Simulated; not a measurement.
Consider the following.

SnSe:
```xyz
8
Lattice="8.1843 0.0000 0.0000 0.0000 4.1262 0.0000 0.0000 0.0000 6.0943" Properties=species:S:1:pos:R:3 pbc="T T T"
Sn     4.9434     1.0315     4.1840
Sn     0.8513     1.0315     4.9575
Sn     3.2408     3.0946     1.9103
Sn     7.3329     3.0946     1.1368
Se     5.4330     1.0315     0.8120
Se     1.3408     1.0315     2.2352
Se     2.7513     3.0946     5.2823
Se     6.8434     3.0946     3.8591
```

This is the PBEsol-relaxed structure. Cartesian axes are those of the cell as given.

**Question.** All from the unnamed program at the PBEsol level (PAW), unless another level is named. Give the Hill bulk and shear moduli.

**Answer.** 40.2 and 25.7 GPa.

**Question.** And the elastic constants (relaxed ions, GPa)?

**Answer.** C11 = 51.0, C22 = 75.0, C33 = 89.5, C12 = 32.7, C13 = 19.0, C23 = 26.7, C44 = 22.6, C55 = 23.2, C66 = 47.3.

Space group Pnma. The cell was relaxed with PBEsol under the symmetry of its start. The volume moved by 32 % from the start of the relaxation. The measured gap is 0.91 eV (compiled measured gap; kind and temperature not stated; temperature not stated; as given in Manish Kothakonda, Aaron D. Kaplan, Eric B. Isaacs et al., ACS Materials Au (2022), arXiv:2208.02841), which this level misses. As this level gives no gap, shear constants depend on the k-mesh and smearing (Fermi–Dirac, 0.1 eV here). Scalar-relativistic: spin–orbit coupling is off unless named, which matters more the heavier the elements.

Potentials: the later of the program's two PAW sets.
